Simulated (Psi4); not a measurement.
# A workflow on SO2 (SMILES O=S=O)

We compute a geometry optimisation (singlet SO2, PBE0/def2-SVPD), then the energy (doublet [SO2]+, UPBE0/def2-SVPD), then a structure relaxation (doublet [SO2]+, UPBE0/def2-SVPD), then a single-point energy (doublet [SO2]−, UPBE0/def2-SVPD), then a structure relaxation (doublet [SO2]−, UPBE0/def2-SVPD) of O2S. 

The results are computed with Psi4 1.11.

**Experimental background.**

From NIST CCCBDB, for the gas: adiabatic ionisation energy 12.35 eV; dipole moment 1.63 D.

The runs below are set against these values where they give the same quantity.

### Step 1. Starting point

SO2: 3 atoms, total charge 0, spin state singlet. SMILES: `O=S=O`. Geometry: relaxed at PBE0-D4/def2-TZVP. The run starts from this shape.

Bond lengths: O1–S2 1.431 Å, S2–O3 1.431 Å. Angles: O1–S2–O3 118.9°.

### Step 2. A geometry optimisation at PBE0/def2-SVPD (density fitting) (run 1)

File input.in:

```
memory 1600 mb

molecule system {
  0 1
  O
  S 1 r2
  O 2 r3 1 a3

  r2 = 1.4312
  r3 = 1.431201
  a3 = 118.89286
  symmetry c1
}

set basis def2-SVPD

e = opt("pbe0")
print_variables()
```

Command:

```sh
psi4 input.in input.out -n 1
```

input.out:

```text
[...]
  Running in c1 symmetry.
[...]
  Nuclear repulsion =  108.393819598477336
[...]
  Multiplicity = 1
[...]
  Nalpha       = 16
  Nbeta        = 16
[...]
    Number of basis functions: 73
[...]
   @DF-RKS iter   1:  -547.83188465525882    2.59281e-01   1.07550e-02 DIIS/ADIIS
[...]
   @DF-RKS iter   7:  -548.07197364112619   -6.82121e-13   2.00750e-09 DIIS
[...]
    Orbital Energies [Eh]
    ---------------------
    Doubly Occupied:
       1A    -89.221047     2A    -19.285145     3A    -19.285117
       4A     -8.200074     5A     -6.141292     6A     -6.140897
       7A     -6.135425     8A     -1.175765     9A     -1.077675
      10A     -0.667341    11A     -0.521196    12A     -0.519467
      13A     -0.519280    14A     -0.397316    15A     -0.382798
      16A     -0.358109
[...]
  @DF-RKS Final Energy:  -548.07197364112619
   => Energetics <=
    Nuclear Repulsion Energy =            106.3825685653911819
    One-Electron Energy =                -966.0370974896391090
    Two-Electron Energy =                 343.7357935953032779
    DFT Exchange-Correlation Energy =     -32.1532383121816139
    Empirical Dispersion Energy =           0.0000000000000000
    VV10 Nonlocal Energy =                  0.0000000000000000
    Total Energy =                       -548.0719736411263057
[...]
 Multipole Moments:
 ------------------------------------------------------------------------------------
     Multipole            Electronic (a.u.)      Nuclear  (a.u.)        Total (a.u.)
 ------------------------------------------------------------------------------------
 L = 1.  Multiply by 2.5417464519 to convert [e a0] to [Debye]
 Dipole X            :         -0.6049265           -0.0054119           -0.6103383
 Dipole Y            :         -0.3640734           -0.0032571           -0.3673305
 Dipole Z            :          0.0000000            0.0000000            0.0000000
 Magnitude           :                                                    0.7123514
[...]
  -Total Gradient:
     Atom            X                  Y                   Z
    ------   -----------------  -----------------  -----------------
       1       -0.000089769624    -0.000052043759    -0.000000000000
       2       -0.000059743464    -0.000035983614     0.000000000000
       3       -0.000088039715    -0.000054943189    -0.000000000000
[...]
    Final optimized geometry and variables:
    Molecular point group: c1
    Full point group: Cs
    Geometry (in Angstrom), charge = 0, multiplicity = 1:
    O
    S             1          r2
    O             2          r3      1          a3
    a3        =  117.9169511786
    r2        =    1.4591992458
    r3        =    1.4591992398
  Variable Map:
  ----------------------------------------------------------------------------
  "CURRENT ENERGY"              =>    -548.071973641126
[...]
```

Standard output:

```text
Optimizer: Optimization complete!
```

It took 17 s on 1 thread of Intel Xeon Platinum 8259CL at 2.50GHz (Skylake/Cascade Lake), shared host; peak memory 0.37 GiB.

Steps, from the record of the run:

| step | energy from the first frame kept (eV) | largest force (eV/Å) |
| --- | --- | --- |
| 0 | 0.0000 | 2.0918 |
| 1 | -0.0486 | 0.6060 |
| 2 | -0.0539 | 0.0614 |
| 3 | -0.0539 | 0.0086 |
| 4 | -0.0539 | 0.0053 |

After the run. Bond lengths: O1–S2 1.459 Å, S2–O3 1.459 Å. Angles: O1–S2–O3 117.9°.

### Step 3. The doublet cation: the energy at UPBE0/def2-SVPD (density fitting) (run 2)

File o2s.in:

```
memory 1600 mb

molecule mol {
  1 2
  O     -0.989657     0.658569    -0.466410
  S      0.278618     0.364405     0.192534
  O      0.701951    -1.029990     0.268137
  symmetry c1
}

set basis def2-SVPD
set reference uks

energy_value, wavefunction = energy('pbe0', return_wfn=True)
print_variables()
```

Command:

```sh
psi4 -n 1 o2s.in o2s.out
```

o2s.out:

```text
[...]
  Running in c1 symmetry.
[...]
  Nuclear repulsion =  106.382565601241751
[...]
  Multiplicity = 2
[...]
  Nalpha       = 16
  Nbeta        = 15
[...]
    Number of basis functions: 73
[...]
   @DF-UKS iter   1:  -547.36734665686265    6.23160e-01   9.97715e-03 DIIS/ADIIS
[...]
   @DF-UKS iter  10:  -547.61182154702078   -7.79386e-08   8.18826e-07 DIIS
[...]
   @S^2 Observed:                7.625218172E-01
[...]
    Orbital Energies [Eh]
    ---------------------
    Alpha Occupied:
       1A    -89.567652     2A    -19.647144     3A    -19.647116
       4A     -8.547119     5A     -6.486931     6A     -6.486492
       7A     -6.485759     8A     -1.519914     9A     -1.426404
      10A     -1.005124    11A     -0.863384    12A     -0.847316
      13A     -0.837273    14A     -0.722681    15A     -0.718998
      16A     -0.716357
    Alpha Virtual:
      17A     -0.461946    18A     -0.268195    19A     -0.243199
      20A     -0.159678    21A     -0.116021    22A     -0.103200
      23A     -0.082820    24A     -0.068289    25A     -0.053193
[...]
  @DF-UKS Final Energy:  -547.61182154702078
   => Energetics <=
    Nuclear Repulsion Energy =            106.3825656012417511
    One-Electron Energy =                -955.2920926399150403
    Two-Electron Energy =                 333.1548469752530082
    DFT Exchange-Correlation Energy =     -31.8571414836004614
    Empirical Dispersion Energy =           0.0000000000000000
    VV10 Nonlocal Energy =                  0.0000000000000000
    Total Energy =                       -547.6118215470207815
[...]
 Multipole Moments:
 ------------------------------------------------------------------------------------
     Multipole            Electronic (a.u.)      Nuclear  (a.u.)        Total (a.u.)
 ------------------------------------------------------------------------------------
 L = 1.  Multiply by 2.5417464519 to convert [e a0] to [Debye]
 Dipole X            :          0.4797948            0.0042858            0.4840806
 Dipole Y            :          0.5194391            0.0046399            0.5240790
 Dipole Z            :         -0.0000000            0.0000000           -0.0000000
 Magnitude           :                                                    0.7134374
[...]
```

Wall time 5.4 s (1 thread of Intel Xeon Platinum 8259CL at 2.50GHz (Skylake/Cascade Lake), shared host); peak memory 0.34 GiB.

### Step 4. The doublet cation: a geometry optimisation at UPBE0/def2-SVPD (density fitting) (run 3)

File calc.inp:

```
memory 1600 mb

molecule {
  1 2
  O
  S 1 1.459199
  O 2 1.4592 1 117.91694
  symmetry c1
}

set {
  basis def2-SVPD
  reference uks
  geom_maxiter 50
}

e, wfn = opt("pbe0", return_wfn=True)
print_variables()
```

Command:

```sh
psi4 -n 1 calc.inp calc.out
```

calc.out (excerpt; [...] marks lines left out):

```text
[...]
  Running in c1 symmetry.
[...]
  Nuclear repulsion =  106.382550611905884
[...]
  Multiplicity = 2
[...]
  Nalpha       = 16
  Nbeta        = 15
[...]
    Number of basis functions: 73
[...]
   @DF-UKS iter   1:  -547.36734663754237    6.23159e-01   9.97715e-03 ADIIS/DIIS
[...]
   @DF-UKS iter  12:  -547.61811974146372   -1.09139e-11   6.10797e-09 DIIS
[...]
   @S^2 Observed:                7.583717540E-01
[...]
  @DF-UKS Final Energy:  -547.61811974146372
   => Energetics <=
    Nuclear Repulsion Energy =            106.6939092523672628
    One-Electron Energy =                -955.7704903021567588
    Two-Electron Energy =                 333.3248928756941609
    DFT Exchange-Correlation Energy =     -31.8664315673683625
    Empirical Dispersion Energy =           0.0000000000000000
    VV10 Nonlocal Energy =                  0.0000000000000000
    Total Energy =                       -547.6181197414637154
[...]
 Multipole Moments:
 ------------------------------------------------------------------------------------
     Multipole            Electronic (a.u.)      Nuclear  (a.u.)        Total (a.u.)
 ------------------------------------------------------------------------------------
 L = 1.  Multiply by 2.5417464519 to convert [e a0] to [Debye]
 Dipole X            :         -0.4711026           -0.0045580           -0.4756606
 Dipole Y            :         -0.2135550           -0.0020662           -0.2156212
 Dipole Z            :         -0.0000000            0.0000000           -0.0000000
 Magnitude           :                                                    0.5222504
[...]
  -Total Gradient:
     Atom            X                  Y                   Z
    ------   -----------------  -----------------  -----------------
       1       -0.000084791688    -0.000193773467     0.000000000000
       2        0.000262670483     0.000119010813    -0.000000000000
       3       -0.000201657305     0.000063983682     0.000000000000
[...]
    Final optimized geometry and variables:
    Molecular point group: c1
    Full point group: Cs
    Geometry (in Angstrom), charge = 1, multiplicity = 2:
    O
    S             1    1.443959
    O             2    1.443959      1  131.229656
  Variable Map:
[...]
```

The script printed:

```text
Optimizer: Optimization complete!
```

It took 25 s on 1 thread of Intel Xeon Platinum 8259CL at 2.50GHz (Skylake/Cascade Lake), shared host; peak memory 0.37 GiB.

The path in brief:

| step | energy from the first frame kept (eV) | largest force (eV/Å) |
| --- | --- | --- |
| 0 | 0.0000 | 1.9517 |
| 1 | -0.1603 | 0.7791 |
| 2 | -0.1701 | 0.2700 |
| 3 | -0.1714 | 0.0148 |

After the run. Bond lengths: O1–S2 1.444 Å, S2–O3 1.444 Å. Angles: O1–S2–O3 131.2°.

### Step 5. The doublet anion: a single-point energy at UPBE0/def2-SVPD (density fitting) (run 4)

File o2s.xyz:

```xyz
3
O2S
O     -0.989657     0.658569    -0.466410
S      0.278618     0.364405     0.192534
O      0.701951    -1.029990     0.268137
```

File o2s.py:

```python
import psi4

psi4.set_memory('1600 MB')
psi4.set_num_threads(1)
psi4.core.set_output_file('run.log', False)

with open('o2s.xyz') as f:
    atoms = ''.join(f.readlines()[2:])
geom = psi4.geometry('-1 2\n' + atoms + 'symmetry c1')

psi4.set_options(dict(reference='uks'))

e_tot, wfn = psi4.energy("pbe0/def2-SVPD", molecule=geom, return_wfn=True)
print(f'pbe0/def2-SVPD energy: {e_tot:.10f} Eh')
```

Command:

```sh
python o2s.py
```

run.log:

```text
[...]
  Running in c1 symmetry.
[...]
  Nuclear repulsion =  106.382565601241751
[...]
  Multiplicity = 2
[...]
  Nalpha       = 17
  Nbeta        = 16
[...]
    Number of basis functions: 73
[...]
   @DF-UKS iter   1:  -547.81674149079765    1.73765e-01   1.18237e-02 ADIIS/DIIS
[...]
   @DF-UKS iter  10:  -548.12067001251330   -1.48862e-09   9.89103e-07 DIIS
[...]
   @S^2 Observed:                7.553666029E-01
[...]
    Orbital Energies [Eh]
    ---------------------
    Alpha Occupied:
       1A    -88.893577     2A    -18.983378     3A    -18.983355
       4A     -7.876700     5A     -5.819165     6A     -5.816910
       7A     -5.813475     8A     -0.886488     9A     -0.791872
      10A     -0.390926    11A     -0.251754    12A     -0.244319
      13A     -0.239398    14A     -0.142032    15A     -0.106120
      16A     -0.081532    17A      0.042266
    Alpha Virtual:
      18A      0.186989    19A      0.190372    20A      0.190587
      21A      0.203987    22A      0.293297    23A      0.297059
      24A      0.301869    25A      0.315554    26A      0.338277
[...]
  @DF-UKS Final Energy:  -548.12067001251330
   => Energetics <=
    Nuclear Repulsion Energy =            106.3825656012417511
    One-Electron Energy =                -975.6202369873553835
    Two-Electron Energy =                 353.5337946776642752
    DFT Exchange-Correlation Energy =     -32.4167933040638090
    Empirical Dispersion Energy =           0.0000000000000000
    VV10 Nonlocal Energy =                  0.0000000000000000
    Total Energy =                       -548.1206700125131874
[...]
 Multipole Moments:
 ------------------------------------------------------------------------------------
     Multipole            Electronic (a.u.)      Nuclear  (a.u.)        Total (a.u.)
 ------------------------------------------------------------------------------------
 L = 1.  Multiply by 2.5417464519 to convert [e a0] to [Debye]
 Dipole X            :          0.2437842            0.0042858            0.2480700
 Dipole Y            :          0.2639360            0.0046399            0.2685760
 Dipole Z            :         -0.0000000            0.0000000           -0.0000000
 Magnitude           :                                                    0.3656115
[...]
```

On the terminal:

```text
pbe0/def2-SVPD energy: -548.1206700125 Eh
```

It took 5.4 s on 1 thread of Intel Xeon Platinum 8259CL at 2.50GHz (Skylake/Cascade Lake), shared host; peak memory 0.34 GiB.

### Step 6. The doublet anion: a geometry optimisation at UPBE0/def2-SVPD (density fitting) (run 5)

File input.dat:

```
memory 1.6 GB

molecule {
  -1 2
  O     -1.87018069     1.24451504    -0.88138716
  S      0.52651171     0.68862565     0.36383653
  O      1.32649514    -1.94639901     0.50670549
  units au
  symmetry c1
}

set {
  basis def2-SVPD
  reference uks
  geom_maxiter 50
}

optimize("pbe0")
```

Command:

```sh
psi4 input.dat output.dat -n 1
```

output.dat (excerpt; [...] marks lines left out):

```text
[...]
  Running in c1 symmetry.
[...]
  Nuclear repulsion =  106.382565698469165
[...]
  Multiplicity = 2
[...]
  Nalpha       = 17
  Nbeta        = 16
[...]
    Number of basis functions: 73
[...]
   @DF-UKS iter   1:  -547.81674149071875    1.73765e-01   1.18237e-02 DIIS/ADIIS
[...]
   @DF-UKS iter   8:  -548.13242347489086   -3.29692e-12   5.00620e-09 DIIS
[...]
   @S^2 Observed:                7.558837476E-01
[...]
  @DF-UKS Final Energy:  -548.13242347489086
   => Energetics <=
    Nuclear Repulsion Energy =            101.4396706004741588
    One-Electron Energy =                -965.8993849786647843
    Two-Electron Energy =                 348.6705700612331498
    DFT Exchange-Correlation Energy =     -32.3432791579333525
    Empirical Dispersion Energy =           0.0000000000000000
    VV10 Nonlocal Energy =                  0.0000000000000000
    Total Energy =                       -548.1324234748907429
[...]
 Multipole Moments:
 ------------------------------------------------------------------------------------
     Multipole            Electronic (a.u.)      Nuclear  (a.u.)        Total (a.u.)
 ------------------------------------------------------------------------------------
 L = 1.  Multiply by 2.5417464519 to convert [e a0] to [Debye]
 Dipole X            :          0.4066095            0.0047753            0.4113848
 Dipole Y            :          0.4402085            0.0051699            0.4453784
 Dipole Z            :         -0.0000000            0.0000000           -0.0000000
 Magnitude           :                                                    0.6062997
[...]
  -Total Gradient:
     Atom            X                  Y                   Z
    ------   -----------------  -----------------  -----------------
       1        0.000142518967    -0.000014588639     0.000000000000
       2       -0.000102005631    -0.000110407149     0.000000000000
       3       -0.000025828784     0.000140893771     0.000000000000
[...]
    Final optimized geometry and variables:
    Molecular point group: c1
    Full point group: Cs
    Geometry (in Bohr), charge = -1, multiplicity = 2:
    O           -2.321882113863     1.066581167670    -0.000000000000
    S            0.537645497055     0.582072229890     0.000000000000
    O            1.247188030944    -2.230079392282    -0.000000000000
    Psi4 run time: 0:00:22.77
[...]
```

The script printed:

```text
Optimizer: Optimization complete!
```

Run time: 24 s. Hardware: 1 thread of Intel Xeon Platinum 8259CL at 2.50GHz (Skylake/Cascade Lake), shared host; peak memory 0.38 GiB.

Steps, from the record of the run:

| step | energy from the first frame kept (eV) | largest force (eV/Å) |
| --- | --- | --- |
| 0 | 0.0000 | 5.1084 |
| 1 | -0.2760 | 1.4435 |
| 2 | -0.3183 | 0.3197 |
| 3 | -0.3198 | 0.0408 |
| 4 | -0.3198 | 0.0077 |

After the run. Bond lengths: O1–S2 1.535 Å, S2–O3 1.535 Å. Angles: O1–S2–O3 113.8°.

### Step 7. Results

| quantity | value |
| --- | --- |
| run 1, PBE0/def2-SVPD: total energy at the end | -548.07197 Eh |
| run 1, PBE0/def2-SVPD: dipole moment | 1.81 D |
| run 1, PBE0/def2-SVPD: HOMO energy | -9.74 eV |
| run 1, PBE0/def2-SVPD: LUMO energy | -3.90 eV |
| run 1, PBE0/def2-SVPD: HOMO–LUMO gap | 5.84 eV |
| doublet cation, run 2: total energy | -547.61182 Eh |
| doublet cation, run 2: HOMO energy (highest over α and β) | -18.55 eV |
| doublet cation, run 2: LUMO energy (lowest over α and β) | -15.33 eV |
| doublet cation, run 2: ⟨S²⟩ | 0.763 |
| doublet cation, run 3: total energy at the end | -547.61812 Eh |
| doublet cation, run 3: HOMO energy (highest over α and β) | -19.03 eV |
| doublet cation, run 3: LUMO energy (lowest over α and β) | -14.90 eV |
| doublet cation, run 3: ⟨S²⟩ | 0.758 |
| doublet anion, run 4: total energy | -548.12067 Eh |
| doublet anion, run 4: HOMO energy (highest over α and β) | 1.15 eV |
| doublet anion, run 4: LUMO energy (lowest over α and β) | 4.42 eV |
| doublet anion, run 4: ⟨S²⟩ | 0.755 |
| doublet anion, run 5: total energy at the end | -548.13242 Eh |
| doublet anion, run 5: HOMO energy (highest over α and β) | 0.52 eV |
| doublet anion, run 5: LUMO energy (lowest over α and β) | 3.85 eV |
| doublet anion, run 5: ⟨S²⟩ | 0.756 |
| adiabatic electron affinity (to the doublet anion, no zero-point term) | 1.645 eV |
| adiabatic ionisation energy (to the doublet cation, no zero-point term) | 12.350 eV |

In words: The adiabatic electron affinity (to the doublet anion, no zero-point term) is 1.64 eV (159 kJ/mol). The adiabatic ionisation energy (to the doublet cation, no zero-point term) is 12.35 eV (285 kcal/mol). The measured adiabatic value is 12.35 eV (NIST CCCBDB), which includes the change in zero-point energy. The optimisation (run 1, PBE0/def2-SVPD) took 5 steps and changed the energy by -0.054 eV. At PBE0/def2-SVPD: The measured dipole moment is 1.63 D (NIST CCCBDB); the computed value is 0.18 D (11 %) too high. The optimisation (doublet cation, run 3) took 4 steps and changed the energy by -0.171 eV.
